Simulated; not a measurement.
**H2O (singlet): one geometry, many settings at distance O1–H2 = 1.055 Å**

What do other methods and options give for H2O (singlet) at this geometry, and how long do they take?

The runs use an electronic-structure code, Gaussian basis; the settings change from run to run.

21 further runs of the same task are left out: 12 that didn't finish, 9 set aside as unsound or not needed.

### 1 The geometry

The geometry derives from a PBE0/def2-TZVP stationary point (not a proven minimum). One bond is set to the value named and the two fragments are kept rigid.

3 atoms, charge 0, spin multiplicity 1.

Atoms are counted from 1 here; the program's logs count them from 0.

Bond lengths: O1–H2 1.055 Å, O1–H3 0.960 Å. Angles: H2–O1–H3 105.1°.

As a file:

```mol
H2O
  3D, bonds by distance, orders not assigned

  3  2  0  0  0  0  0  0  0  0999 V2000
    0.0000   -0.0686    0.0042 O   0  0
    0.0000    0.5732   -0.8331 H   0  0
    0.0000    0.5152    0.7658 H   0  0
  1  2  8  0
  1  3  8  0
M  END
```

### 2 HF/aug-cc-pVDZ

The input, in.yaml:

```yaml
crystal:
  periodic: [false, false, false]
  atoms:
    - {symbol: O, position_ang: [0.000000, -0.068568, 0.004239]}
    - {symbol: H, position_ang: [0.000000, 0.573240, -0.833083]}
    - {symbol: H, position_ang: [0.000000, 0.515160, 0.765789]}
basis:
  gaussian: {orbitals: aug-cc-pVDZ}
magnetization: {spin_polarized: true, initial_magnetization: 0}
hamiltonian: {xc: hf}
accuracy: high
output: {forces: true, orbitals: {seedname: orbitals}}
```

Started as:

```console
dft run in.yaml --threads 1 --pin off --events-out ev --progress --plain --max-ram 2393MiB
```

Output:

```text
Functional definition: HF
  name "HF"
  cite "Fock, Z. Phys. 61, 126 (1930) doi:10.1007/BF01340294"
  parent pbe
  exchange = exact_x
  correlation = 0
749 factors; integrals over basis functions are off by at most 3.2e-9 eV
mean field evaluation 1: about -2066.9841 eV, gradient 2.3e1 eV
mean field evaluation 2: about -2066.9842 eV, gradient 2.3e1 eV
mean field evaluation 4: about -2068.8927 eV, gradient 1.1e0 eV
mean field evaluation 8: about -2068.9022 eV, gradient 6.7e-4 eV
mean field -2068.90218272 eV, -76.0307528626 hartree, gradient 2.5e-8 eV, S^2 0.000000; 0 other end points of the search recorded, 0 dependent functions left out
the calculation of the forces begins
reference -2068.90218272 eV, -76.0307528626 hartree; 5, 5 occupied and 36, 36 virtual orbitals, 749 factors
Total energy: -2068.90218272 eV, -76.0307528626 hartree
Atom 0 at     0.000000    -0.068568     0.004239 Å, force    -0.000000     3.207451    -3.041186 eV/Å
Atom 1 at     0.000000     0.573240    -0.833083 Å, force     0.000000    -2.775389     3.781529 eV/Å
Atom 2 at     0.000000     0.515160     0.765789 Å, force     0.000000    -0.432063    -0.740343 eV/Å
Dipole moment:    -0.000000     0.422234    -0.017047 e Å
```

Run time: 0.33 s. Hardware: 1 thread of Arm Neoverse V2, shared host.

From the report: ⟨S²⟩ of the determinant 0.000 (pure singlet: 0.00).

### 3 CCSD on UHF/cc-pVTZ

in.yaml: that of step 2 with these lines changed.

```diff
@@ -7,6 +7,5 @@
 basis:
-  gaussian: {orbitals: aug-cc-pVDZ}
+  gaussian: {orbitals: cc-pVTZ}
 magnetization: {spin_polarized: true, initial_magnetization: 0}
-hamiltonian: {xc: hf}
-accuracy: high
-output: {forces: true, orbitals: {seedname: orbitals}}
+correlation: {method: ccsd, electrons: outside_noble_gas}
+output: {forces: true}
```

Same command.

Output, shortened:

```text
Functional definition: HF
  name "HF"
  cite "Fock, Z. Phys. 61, 126 (1930) doi:10.1007/BF01340294"
  parent pbe
[...]
341 factors; integrals over basis functions are off by at most 6.8e-4 eV
[...]
mean field -2069.31871198 eV, -76.0460600307 hartree, gradient 2.0e-6 eV, S^2 0.000000; 0 other end points of the search recorded, 0 dependent functions left out
1 core orbitals not correlated: weight in the atoms' cores, before any rotation towards them, 1.000 or more for the frozen orbitals, at most 0.000 for the correlated occupied ones
reference -2069.31871198 eV, -76.0460600307 hartree; 4, 4 occupied and 53, 53 virtual orbitals, 341 factors
second order -7.21219309 eV of doubles, -0.00000000 eV of singles
cycle   1  -7.19643658 eV  change    1.6e-2 eV  update   4.1e-2
[...]
cycle   9  -7.36627067 eV  change    1.9e-6 eV  update   1.8e-6
[...]
Total energy: -2076.68498265 eV, -76.3167654847 hartree
Atom 0 at     0.000000    -0.068568     0.004239 Å, force    -0.000000     1.995221    -2.947866 eV/Å
Atom 1 at     0.000000     0.573240    -0.833083 Å, force     0.000000    -2.142308     3.186336 eV/Å
Atom 2 at     0.000000     0.515160     0.765789 Å, force     0.000000     0.147087    -0.238471 eV/Å
Dipole moment:    -0.000000     0.401991    -0.011638 e Å
```

It took 3 s on 1 thread of Arm Neoverse V2, shared host.

From the report: ⟨S²⟩ of the determinant 0.000 (pure singlet: 0.00); correlation -7.3663 eV; T1 0.007; largest double amplitude 0.05.

### 4 BCCD on RHF/cc-pVTZ

The input, in.yaml:

```yaml
crystal:
  periodic: [false, false, false]
  atoms:
    - {symbol: O, position_ang: [0.000000, -0.068568, 0.004239]}
    - {symbol: H, position_ang: [0.000000, 0.573240, -0.833083]}
    - {symbol: H, position_ang: [0.000000, 0.515160, 0.765789]}
basis:
  gaussian: {orbitals: cc-pVTZ}
magnetization: {spin_polarized: false}
hamiltonian: {pseudopotentials: {relativity: scalar}}
correlation: {method: bccd, electrons: valence}
scf: {lower_state_search: off}
```

The command is unchanged.

Output, shortened:

```text
Functional definition: HF
  name "HF"
  cite "Fock, Z. Phys. 61, 126 (1930) doi:10.1007/BF01340294"
  parent pbe
[...]
341 factors; integrals over basis functions are off by at most 6.8e-4 eV
[...]
mean field -2070.64937116 eV, -76.0949608535 hartree, gradient 2.6e-6 eV, S^2 0.000000; 0 other end points of the search recorded, 0 dependent functions left out
1 core orbitals not correlated: weight in the atoms' cores, before any rotation towards them, 1.000 or more for the frozen orbitals, at most 0.000 for the correlated occupied ones
reference -2070.64937116 eV, -76.0949608535 hartree; 4, 4 occupied and 53, 53 virtual orbitals, 341 factors
second order -7.21848773 eV of doubles, -0.00000000 eV of singles
cycle   1  -7.20199519 eV  change    1.6e-2 eV  update   4.1e-2
[...]
cycle   9  -7.36276401 eV  change    3.4e-6 eV  update   2.6e-6
Total energy: -2078.01213516 eV, -76.3655374400 hartree
Relativity: scalar
Checks for a lower state left out: stability, starts, cluster_reference, orbital_swaps, neighbouring_geometries, increment
```

It took 0.45 s on 1 thread of Arm Neoverse V2, shared host.

From the report: correlation -7.3628 eV; largest double amplitude 0.05.

### 5 HF/def2-SVPD

The input, in.yaml:

```yaml
crystal:
  periodic: [false, false, false]
  atoms:
    - {symbol: O, position_ang: [0.000000, -0.068568, 0.004239]}
    - {symbol: H, position_ang: [0.000000, 0.573240, -0.833083]}
    - {symbol: H, position_ang: [0.000000, 0.515160, 0.765789]}
basis:
  gaussian: {orbitals: def2-SVPD}
magnetization: {spin_polarized: false}
hamiltonian: {xc: hf}
output: {orbitals: {seedname: orbitals}}
```

The command is unchanged.

Output:

```text
Functional definition: HF
  name "HF"
  cite "Fock, Z. Phys. 61, 126 (1930) doi:10.1007/BF01340294"
  parent pbe
  exchange = exact_x
  correlation = 0
332 factors; their error is unknown
mean field evaluation 1: about -2065.2293 eV, gradient 3.1e1 eV
mean field evaluation 2: about -2066.2886 eV, gradient 2.0e1 eV
mean field evaluation 4: about -2066.9957 eV, gradient 3.5e-1 eV
mean field evaluation 8: about -2067.0719 eV, gradient 5.2e-6 eV
mean field -2067.07187637 eV, -75.9634903450 hartree, gradient 5.2e-6 eV, S^2 0.000000; 0 other end points of the search recorded, 0 dependent functions left out
reference -2067.07187637 eV, -75.9634903450 hartree; 5, 5 occupied and 34, 34 virtual orbitals, 332 factors
Total energy: -2067.07187637 eV, -75.9634903450 hartree
```

It took 0.06 s on 1 thread of Arm Neoverse V2, shared host.

### 6 MP2 on UHF/cc-pVDZ

in.yaml: that of step 5 with these lines changed.

```diff
@@ -7,5 +7,4 @@
 basis:
-  gaussian: {orbitals: def2-SVPD}
-magnetization: {spin_polarized: false}
-hamiltonian: {xc: hf}
-output: {orbitals: {seedname: orbitals}}
+  gaussian: {orbitals: cc-pVDZ}
+magnetization: {spin_polarized: true, initial_magnetization: 0}
+correlation: {method: mp2, electrons: outside_noble_gas}
```

Launched as before.

Output:

```text
Functional definition: HF
  name "HF"
  cite "Fock, Z. Phys. 61, 126 (1930) doi:10.1007/BF01340294"
  parent pbe
  exchange = exact_x
  correlation = 0
217 factors; integrals over basis functions are off by at most 1.6e-3 eV
mean field evaluation 1: about -2066.8543 eV, gradient 2.1e1 eV
mean field evaluation 2: about -2066.8544 eV, gradient 2.1e1 eV
mean field evaluation 4: about -2068.5040 eV, gradient 1.1e0 eV
mean field evaluation 8: about -2068.5131 eV, gradient 3.9e-4 eV
mean field -2068.51311304 eV, -76.0164548155 hartree, gradient 1.9e-6 eV, S^2 0.000000; 0 other end points of the search recorded, 0 dependent functions left out
1 core orbitals not correlated: weight in the atoms' cores, before any rotation towards them, 1.000 or more for the frozen orbitals, at most 0.000 for the correlated occupied ones
reference -2068.51311304 eV, -76.0164548155 hartree; 4, 4 occupied and 19, 19 virtual orbitals, 217 factors
second order -5.58094848 eV of doubles, -0.00000000 eV of singles
Total energy: -2074.09406151 eV, -76.2215508891 hartree
```

It took 0.06 s on 1 thread of Arm Neoverse V2, shared host.

From the report: ⟨S²⟩ of the determinant 0.000 (pure singlet: 0.00).

### 7 NEVPT4(SD)(4,3)/6-31G*

The input, in.yaml:

```yaml
crystal:
  periodic: [false, false, false]
  atoms:
    - {symbol: O, position_ang: [0.000000, -0.068568, 0.004239]}
    - {symbol: H, position_ang: [0.000000, 0.573240, -0.833083]}
    - {symbol: H, position_ang: [0.000000, 0.515160, 0.765789]}
basis:
  gaussian: {orbitals: "6-31G*"}
hamiltonian: {pseudopotentials: {relativity: scalar}}
correlation: {method: fic_nevpt4_sd, electrons: valence, active_space: {window: {electrons: 4, orbitals: 3}}}
scf: {lower_state_search: full}
```

Same command.

Output:

```text
Functional definition: HF
  name "HF"
  cite "Fock, Z. Phys. 61, 126 (1930) doi:10.1007/BF01340294"
  parent pbe
  exchange = exact_x
  correlation = 0
189 factors; integrals over basis functions are off by at most 6.4e-4 eV
mean field evaluation 1: about -2067.7973 eV, gradient 2.9e1 eV
mean field evaluation 2: about -2067.7983 eV, gradient 2.9e1 eV
mean field evaluation 4: about -2069.3942 eV, gradient 1.5e0 eV
mean field evaluation 8: about -2069.4022 eV, gradient 2.1e-5 eV
mean field -2069.40215716 eV, -76.0491265844 hartree, gradient 1.1e-6 eV, S^2 0.000000; 0 other end points of the search recorded, 0 dependent functions left out
reference -2069.40215716 eV, -76.0491265844 hartree; 5, 5 occupied and 14, 14 virtual orbitals, 189 factors
state -2070.11311502 eV, -76.0752538038 hartree
state -2070.11311502 eV, -76.0752538038 hartree; corrected -2074.86134033 eV, -76.2497478654 hartree
Total energy: -2074.86134033 eV, -76.2497478654 hartree
Relativity: scalar
```

It took 0.21 s on 1 thread of Arm Neoverse V2, shared host.

From the report: 9 determinants; active occupations 2.00, 1.97, 0.03.

### 8 CCSD on RHF/6-31G*

The input, in.yaml:

```yaml
crystal:
  periodic: [false, false, false]
  atoms:
    - {symbol: O, position_ang: [0.000000, -0.068568, 0.004239]}
    - {symbol: H, position_ang: [0.000000, 0.573240, -0.833083]}
    - {symbol: H, position_ang: [0.000000, 0.515160, 0.765789]}
basis:
  gaussian: {orbitals: "6-31G*", fitting: {mean_field: def2-universal-jkfit}}
magnetization: {spin_polarized: false}
correlation: {method: ccsd, electrons: valence}
```

Same command.

Output, shortened:

```text
Functional definition: HF
  name "HF"
  cite "Fock, Z. Phys. 61, 126 (1930) doi:10.1007/BF01340294"
  parent pbe
[...]
113 factors; integrals over basis functions are off by at most 3.7e-2 eV
[...]
mean field -2068.08205548 eV, -76.0006137426 hartree, gradient 1.7e-6 eV, S^2 0.000000; 0 other end points of the search recorded, 0 dependent functions left out
1 core orbitals not correlated: weight in the atoms' cores, before any rotation towards them, 1.000 or more for the frozen orbitals, at most 0.000 for the correlated occupied ones
reference -2068.08205548 eV, -76.0006137426 hartree; 4, 4 occupied and 14, 14 virtual orbitals, 113 factors
second order -5.17469963 eV of doubles, -0.00000000 eV of singles
cycle   1  -5.29228880 eV  change   -1.2e-1 eV  update   3.6e-2
[...]
cycle   8  -5.42792090 eV  change    9.5e-7 eV  update   4.0e-6
Total energy: -2073.50997638 eV, -76.2000861565 hartree
```

Run time: 0.09 s. Hardware: 1 thread of Arm Neoverse V2, shared host.

From the report: correlation -5.4279 eV; T1 0.007; largest double amplitude 0.05.

### 9 CCSD(T) on UHF/def2-SVPD

The input, in.yaml:

```yaml
crystal:
  periodic: [false, false, false]
  atoms:
    - {symbol: O, position_ang: [0.000000, -0.068568, 0.004239]}
    - {symbol: H, position_ang: [0.000000, 0.573240, -0.833083]}
    - {symbol: H, position_ang: [0.000000, 0.515160, 0.765789]}
basis:
  gaussian: {orbitals: def2-SVPD}
magnetization: {spin_polarized: true, initial_magnetization: 0}
correlation: {method: ccsd_t, electrons: outside_noble_gas}
scf: {lower_state_search: off}
output: {forces: true}
```

The command is unchanged.

Output, shortened:

```text
Functional definition: HF
  name "HF"
  cite "Fock, Z. Phys. 61, 126 (1930) doi:10.1007/BF01340294"
  parent pbe
[...]
379 factors; integrals over basis functions are off by at most 1.2e-3 eV
[...]
mean field -2067.07199565 eV, -75.9634947283 hartree, gradient 1.1e-6 eV, S^2 0.000000; 0 other end points of the search recorded, 0 dependent functions left out
1 core orbitals not correlated: weight in the atoms' cores, before any rotation towards them, 1.000 or more for the frozen orbitals, at most 0.000 for the correlated occupied ones
reference -2067.07199565 eV, -75.9634947283 hartree; 4, 4 occupied and 34, 34 virtual orbitals, 379 factors
second order -5.96898370 eV of doubles, -0.00000000 eV of singles
cycle   1  -6.00426452 eV  change   -3.5e-2 eV  update   5.6e-2
[...]
cycle  10  -6.17638599 eV  change    1.4e-6 eV  update   1.3e-6
perturbative correction -0.14063157 eV, -0.0051681147 hartree
[...]
Total energy: -2073.38901320 eV, -76.1956408416 hartree
Atom 0 at     0.000000    -0.068568     0.004239 Å, force    -0.000000     1.664164    -3.051784 eV/Å
Atom 1 at     0.000000     0.573240    -0.833083 Å, force     0.000000    -2.011609     2.884794 eV/Å
Atom 2 at     0.000000     0.515160     0.765789 Å, force     0.000000     0.347445     0.166990 eV/Å
Dipole moment:     0.000000     0.393402    -0.014178 e Å
Checks for a lower state left out: starts, cluster_reference, orbital_swaps, neighbouring_geometries, increment
```

It took 1.5 s on 1 thread of Arm Neoverse V2, shared host.

From the report: ⟨S²⟩ of the determinant 0.000 (pure singlet: 0.00); correlation -6.3170 eV; T1 0.013; largest double amplitude 0.04.

### 10 CCSDT(Q) on UHF/6-31++G**

The input, in.yaml:

```yaml
crystal:
  periodic: [false, false, false]
  atoms:
    - {symbol: O, position_ang: [0.000000, -0.068568, 0.004239]}
    - {symbol: H, position_ang: [0.000000, 0.573240, -0.833083]}
    - {symbol: H, position_ang: [0.000000, 0.515160, 0.765789]}
basis:
  gaussian: {orbitals: "6-31++G**"}
magnetization: {spin_polarized: true, initial_magnetization: 0}
correlation: {method: ccsdt_q, electrons: outside_noble_gas, diis_vectors: 12}
scf: {lower_state_search: light}
```

Launched as before.

Output, shortened:

```text
Functional definition: HF
  name "HF"
  cite "Fock, Z. Phys. 61, 126 (1930) doi:10.1007/BF01340294"
  parent pbe
[...]
487 factors; integrals over basis functions are off by at most 2.0e-7 eV
[...]
mean field -2068.61130940 eV, -76.0200634652 hartree, gradient 7.5e-6 eV, S^2 0.000000; 0 other end points of the search recorded, 0 dependent functions left out
1 core orbitals not correlated: weight in the atoms' cores, before any rotation towards them, 1.000 or more for the frozen orbitals, at most 0.000 for the correlated occupied ones
reference -2068.61130940 eV, -76.0200634652 hartree; 4, 4 occupied and 26, 26 virtual orbitals, 487 factors
second order -5.61936202 eV of doubles, -0.00000000 eV of singles
cycle   1  -5.67035926 eV  change   -5.1e-2 eV  update   5.7e-2
[...]
cycle  12  -5.93510671 eV  change   -3.9e-7 eV  update   8.9e-7
perturbative correction -0.01618410 eV, -0.0005947547 hartree
Total energy: -2074.56260021 eV, -76.2387693686 hartree
```

It took 6.5 s on 1 thread of Arm Neoverse V2, shared host.

From the report: ⟨S²⟩ of the determinant 0.000 (pure singlet: 0.00); correlation -5.9513 eV; T1 0.011; largest double amplitude 0.04.

### 11 The runs in one table

Where basis and cores are those of an earlier RCCSDT(Q)/cc-pVTZ run (-2076.9179 eV), and the state is the same kind, the miss against it is given.

| level | correlated | functions | energy (eV) | from RCCSDT(Q) (meV) | time |
| --- | --- | --- | --- | --- | --- |
| HF/aug-cc-pVDZ |  | 41 | -2068.9022 |  | 0.33 s |
| CCSD on UHF/cc-pVTZ | outside noble gas | 58 | -2076.6850 | 232.9 | 3 s |
| BCCD on RHF/cc-pVTZ (relativity set) | valence | 58 | -2078.0121 |  | 0.45 s |
| HF/def2-SVPD |  | 39 | -2067.0719 |  | 0.06 s |
| MP2 on UHF/cc-pVDZ | outside noble gas | 24 | -2074.0941 |  | 0.06 s |
| NEVPT4(SD)(4,3)/6-31G* (relativity set) | valence | 19 | -2074.8613 |  | 0.21 s |
| CCSD on RHF/6-31G* | valence | 19 | -2073.5100 |  | 0.09 s |
| CCSD(T) on UHF/def2-SVPD | outside noble gas | 39 | -2073.3890 |  | 1.5 s |
| CCSDT(Q) on UHF/6-31++G** | outside noble gas | 31 | -2074.5626 |  | 6.5 s |

### 12 Summary of results

| quantity | value |
| --- | --- |
| runs | 9 |
| quickest | HF/def2-SVPD, 0.06 s |
| slowest | CCSDT(Q) on UHF/6-31++G**, 6.5 s |

**Reading.** Total energies in different bases, with other cores or another treatment of relativity can't be set against each other. CCSDT(Q) on UHF/6-31++G** took 109 times as long as HF/def2-SVPD; the jobs differ in more than the method.
